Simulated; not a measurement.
With DFT-r²SCAN+D4 with PAW potentials, CuCl₂ in the monoclinic phase (C2/m; Cu on 2a, Cl on 4i) relaxes to a = 6.906 Å, b = 3.270 Å, c = 6.475 Å, β = 119.9°. Its formation energy from the elements is -0.58 eV/atom, with no fitted shifts.

Electronic character: metallic (no gap).

Bader charges are Cu +0.93, Cl -0.47 e.

Measured, for comparison: ΔH_f (eV/atom) -0.71 [room temperature; 298 K; as given in Amanda Wang, Ryan Kingsbury, Matthew McDermott et al., Scientific Reports (2021), doi:10.1038/s41598-021-94550-5] against -0.58. The calculation is for a static lattice.

The workflow started from an entry of the Crystallography Open Database (COD). Whether it is the stable phase at ambient conditions was not checked. The cell was relaxed with r²SCAN+D4 under the symmetry of its start; its stability against distortions is not shown here. The run is not spin-polarised. Without spin polarisation and U, an open-shell compound can come out a false metal. The references are the lowest solids computed at this level, not always the standard phases (solids in place of the gases).

Potentials: the later of the program's two PAW sets.
